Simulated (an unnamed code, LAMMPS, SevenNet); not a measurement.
# Antiferromagnetic bcc Cr, elastic constant C11

Reference value: 394 GPa (measured, 4 K, zero-point motion not removed; as tabulated in Bienvenu et al. (2020), arXiv:2105.09651).

```
level (code)                   value (GPa)  cell (Å³/atom)  difference (%)
-----------------------------  -----------  --------------  --------------
MEAM library.meam-Cr (LAMMPS)          346           12.01           -12.2
SevenNet-0                             365           11.63            -7.4
SevenNet-l3i5                          340           11.61           -13.7
LDA (unnamed code)                           569           10.84             +44
PBE (unnamed code)                           432           11.77            +9.6
PBEsol (unnamed code)                        534           11.14             +36
```

Once the reference is moved by up to 5.0 % (a margin picked here for doubts on the reference and the settings, and for temperature and zero-point motion) and values within 1.7 % count as equal, the nearest can be SevenNet-0 (-7.4 %) or PBE (+9.6 %). Among them LDA (+44 %) misses by most. Within 20 %: MEAM library.meam-Cr, SevenNet-0, SevenNet-l3i5, PBE.

The measured value isn't corrected to a static lattice, so vibrations enter the comparison. Spin-polarised runs: PBE (opposed moments). With LDA and PBEsol the moments vanished, so their values are for non-magnetic bcc Cr. LDA, PBE, PBEsol: shear constants of such metals converge slowly with the k mesh. PBE: the commensurate order stands in for chromium's spin-density wave, and the size of the moments varies much between levels. Each level is taken at its own relaxed cell. The unnamed code's density-functional and Hartree–Fock values are scalar-relativistic unless marked +SOC, with PAW data made under PBE.

Empirical potentials (MEAM library.meam-Cr) are fitted to chosen data: where that held the value shown, agreement is built in, and what lay outside the fit can be far off. Machine-learned potentials (SevenNet-0, SevenNet-l3i5) are trained on DFT data: a solid inside that data is no test of them.

Differences are worked out from the printed values.

The unnamed code is a first-principles code.
